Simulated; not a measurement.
According to the unnamed program at the r²SCAN+D4 level (PAW), Cs in the bcc (W type) structure (Im-3m) relaxes to a = 6.244 Å. Cs has 8 nearest neighbours from 5.41 Å (cubic).

Electronic character: metallic (no gap).

Measured, for comparison: a (Å) 6.039 [static lattice; 0 K; as given in Gábor I. Csonka, John P. Perdew, Adrienn Ruzsinszky et al., Physical Review B (2009), arXiv:0903.4037] against 6.244. The calculation is for a static lattice.

Symmetry was held in the r²SCAN+D4 relaxation. The pairwise dispersion correction was not fitted to metals. Scalar-relativistic: spin–orbit coupling is off unless named, which matters more the heavier the elements.

Potentials: the later of the program's two PAW sets.
